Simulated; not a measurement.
# Re, first-principles data

Re:
```
Re
1.0
    2.75372     0.00000     0.00000
   -1.37686     2.38480     0.00000
    0.00000     0.00000     4.45414
Re
2
Cartesian
  0.00000   1.58986   3.34061
  1.37686   0.79493   1.11354
```

Space group P6_3/mmc (No. 194), hcp (Mg type); conventional cell a = b = 2.754 Å, c = 4.454 Å, α = β = 90.00°, γ = 120.00°.

Method: the unnamed program at the r²SCAN+D4 level (PAW). Geometry: relaxed at this level of theory. Other levels are named where they apply.

### Cell and energy

```yaml
volume_per_atom: 14.63 Å³
density: 21.14 g/cm³
```

### Electronic structure

```yaml
electronic_character: metallic (no gap)
Density of states at the Fermi level: 0.71 states/eV per atom (mean over ±0.08 eV)
```

### Mechanics

```yaml
Bulk modulus (Birch–Murnaghan fit): 394 GPa
Pressure derivative B′: 4.3
Elastic constants (relaxed ions, GPa): C11 = 647, C12 = 298, C13 = 238, C33 = 706, C44 = 167
mechanical_stability: stable (all eigenvalues of C positive)
hill_bulk_and_shear_moduli: 394 and 182 GPa
Young's modulus: 473 GPa
Poisson's ratio: 0.30
debye_temperature_from_the_elastic_constants: 399 K
```

Measured values beside these (the calculation is for a static lattice, so differences also hold thermal and zero-point effects unless the basis says static lattice):

| quantity | measured | r²SCAN+D4 | basis and source |
|---|---|---|---|
| V (Å³/atom) | 14.62 | 14.63 | static lattice; 0 K; as given in K. Lejaeghere, V. Van Speybroeck, G. Van Oost et al., Critical reviews in solid state and materials sciences (2013), arXiv:1204.2733 |
| B₀ (GPa) | 369 | 394 | static lattice; 0 K; zero-point energy and finite temperature contributions removed; as given in Vázquez-Parga, Fernández-Martínez, Viñes, J. Chem. Theory Comput. (2023), doi:10.1021/acs.jctc.3c00612 |
| C11 (GPa) | 616 | 647 | temperature not stated; as given in Michael J. Mehl, Dimitrios A. Papaconstantopoulos, Physical review. B, Condensed matter (1996), arXiv:mtrl-th/9602003 |
| C12 (GPa) | 273 | 298 | temperature not stated; as given in Michael J. Mehl, Dimitrios A. Papaconstantopoulos, Physical review. B, Condensed matter (1996), arXiv:mtrl-th/9602003 |
| C13 (GPa) | 206 | 238 | temperature not stated; as given in Michael J. Mehl, Dimitrios A. Papaconstantopoulos, Physical review. B, Condensed matter (1996), arXiv:mtrl-th/9602003 |
| C33 (GPa) | 683 | 706 | temperature not stated; as given in Michael J. Mehl, Dimitrios A. Papaconstantopoulos, Physical review. B, Condensed matter (1996), arXiv:mtrl-th/9602003 |
| C44 (GPa) | 161 | 167 | temperature not stated; as given in Michael J. Mehl, Dimitrios A. Papaconstantopoulos, Physical review. B, Condensed matter (1996), arXiv:mtrl-th/9602003 |

The cell was relaxed with r²SCAN+D4 under the symmetry of its start. The run is not spin-polarised. The pairwise dispersion correction was not fitted to metals. As this level gives no gap, shear constants depend on the k-mesh and smearing (Fermi–Dirac, 0.1 eV here). Axis ratios of metals converge slowly with the k-mesh, so a and c are less sure than the volume. Spin–orbit coupling is left out wherever it is not named.

Potentials: the later of the program's two PAW sets.
